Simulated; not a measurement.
With DFT-LDA with PAW potentials, Ti in the hcp (Mg type) structure (P6_3/mmc) relaxes to a = 2.865 Å, c = 4.530 Å. Ti has 12 nearest neighbours from 2.80 Å (anticuboctahedral).

Electronic character: metallic (no gap).

An equation-of-state fit gives a bulk modulus of 1270 kbar. The relaxed-ion elastic constants in GPa are C11 = 168, C12 = 115, C13 = 92.7, C33 = 205, C44 = 33.4. The elastic constants imply a Debye temperature near 348 K. The highest mode at Γ lies at 215 cm⁻¹.

Measured, for comparison: V (Å³/atom) 17.50 [static lattice; 0 K; as given in K. Lejaeghere, V. Van Speybroeck, G. Van Oost et al., Critical reviews in solid state and materials sciences (2013), arXiv:1204.2733] against 16.10; B₀ (GPa) 108 [static lattice; 0 K; as given in Vázquez-Parga, Fernández-Martínez, Viñes, J. Chem. Theory Comput. (2023), doi:10.1021/acs.jctc.3c00612] against 127; C11 (GPa) 176 [0 K or low temperature; 4 K; as given in Alberto Ferrari, Malte Schröder, Yury Lysogorskiy et al., Modelling and Simulation in Materials Science and Engineering (2019), arXiv:1905.01197] against 168. The calculation is for a static lattice.

Symmetry was held in the LDA relaxation; of distortions, only those at the zone centre were tested. The run is not spin-polarised. As this level gives no gap, shear constants depend on the k-mesh and smearing (Fermi–Dirac, 0.1 eV here). As this level gives no gap, phonon frequencies hold no LO–TO term and depend on the k-mesh and smearing (Fermi–Dirac, 0.1 eV here). Axis ratios of metals converge slowly with the k-mesh, so a and c are less sure than the volume.

Potentials: the earlier of the program's two PAW sets. The files were generated under PBE; for other functionals the program regenerates the frozen cores, and for LDA and PBEsol the local potential too.
